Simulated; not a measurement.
**BeTe: computed property card**

BeTe:
```xyz
2
Lattice="0.0000 2.8023 2.8023 2.8023 0.0000 2.8023 2.8023 2.8023 0.0000" Properties=species:S:1:pos:R:3 pbc="T T T"
Be     2.8023     2.8023     2.8023
Te     1.4012     1.4012     1.4012
```

Space group F-43m (No. 216), zinc blende; conventional cell a = b = c = 5.605 Å, α = β = γ = 90.00°.

Method: plane-wave PAW PBEsol. Structure relaxed to zero pressure with the same functional. Other levels are named where they apply.

### Cell and energy

```
Property                                                      Result
-----------------------------------------------------  -------------
Volume per atom                                             22.01 Å³
Density                                                   5.15 g/cm³
Formation energy from the elements (no fitted shifts)  -0.35 eV/atom
```

### Electronic structure

```
Item                                                                                             Result
--------------------------------------------  ---------------------------------------------------------
Band gap                                                                             1.84 eV (indirect)
Valence-band maximum                                                                               at Γ
Conduction-band minimum                                                     at X (3 equivalent valleys)
Smallest direct gap on the standard path                                                        3.61 eV
Electron effective mass                                           0.25, 0.25, 1.4 mₑ (principal values)
Hole effective mass, band 1 of 3 at the edge   0.34 along [100], 2.6 along [110], 0.80 along [111] (mₑ)
Hole effective mass, band 2 of 3 at the edge  0.34 along [100], 0.34 along [110], 0.80 along [111] (mₑ)
Hole effective mass, band 3 of 3 at the edge  0.20 along [100], 0.13 along [110], 0.12 along [111] (mₑ)
HSE06 gap on the PBEsol cell                                                                    2.62 eV
```

### Mechanics

```
Item                                                                                          Value
-----------------------------------------------------------  --------------------------------------
Bulk modulus (Birch–Murnaghan fit)                                                         603 kbar
Pressure derivative B′                                                                          4.0
Elastic constants (relaxed ions, GPa)                             C11 = 100, C12 = 40.4, C44 = 50.5
Mechanical stability                                         stable (all eigenvalues of C positive)
Hill bulk and shear moduli                                                        60.3 and 41.0 GPa
Young's modulus                                                                             100 GPa
Poisson's ratio                                                                                0.22
Debye temperature from the elastic constants                                                  332 K
Piezoelectric stress constants (proper, relaxed ions, C/m²)                  e14 = e25 = e36 = 0.18
```

### Phonons

```
Item                                                                 Value
--------------------------------------------------  ----------------------
Highest zone-centre frequency (without LO–TO term)                470 cm⁻¹
Zone-centre stability                               no imaginary mode at Γ
```

Measured values beside these (the calculation is for a static lattice, so differences also hold thermal and zero-point effects unless the basis says static lattice):

```tsv
quantity	measured	PBEsol	basis and source
gap (eV)	2.80	1.84 (no spin–orbit coupling); HSE06 2.62	temperature not stated; as given in arXiv:1807.05623
a (Å)	5.626	5.605	temperature not stated; as given in Fabio Bernardini, Maria Peressi, Vincenzo Fiorentini, Physical review. B, Condensed matter (2000), arXiv:cond-mat/0007180
B₀ (GPa)	67.0	60.3	room temperature; as given in arXiv:2303.01780
```

The cell was relaxed with PBEsol under the symmetry of its start. The volume moved by 26 % from the start of the relaxation. Signs of piezoelectric constants follow the polarity of the cell as given. The references are the lowest solids computed at this level, not always the standard phases. Spin–orbit coupling is left out wherever it is not named.

Potentials: the later of the program's two PAW sets.
